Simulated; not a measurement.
In plane-wave PAW PBEsol, MgSe in the rock salt structure (Fm-3m) relaxes to a = 5.450 Å. Mg has 6 nearest neighbours from 2.72 Å (octahedral); Se has 6 nearest neighbours from 2.72 Å (octahedral). Against the elements it lies at -1.26 eV/atom, with no fitted shifts.

The Kohn–Sham gap is 1.78 eV (indirect). The valence maximum lies at Γ and the conduction minimum at X (3 equivalent valleys). The screened hybrid HSE06 puts the gap at 2.68 eV. Electrons at the band edge weigh 0.23, 0.23, 0.49 mₑ (principal values).

The bulk modulus is 64.7 GPa.

Measured, for comparison: a (Å) 5.460 [room temperature; as given in M J Lucero, T M Henderson, G E Scuseria, Journal of Physics Condensed Matter (2012), arXiv:1111.4515] against 5.450; ΔH_f (eV/atom) -1.52 [room temperature; 298 K; as given in Yubo Zhang, Daniil A. Kitchaev, Julia Yang et al., npj Computational Materials (2018), doi:10.1038/s41524-018-0065-z] against -1.26. The calculation is for a static lattice.

The PBEsol relaxation kept the symmetry of its start. The references are the lowest solids computed at this level, not always the standard phases. Scalar-relativistic: spin–orbit coupling is off unless named, which matters more the heavier the elements.

Potentials: the later of the program's two PAW sets.
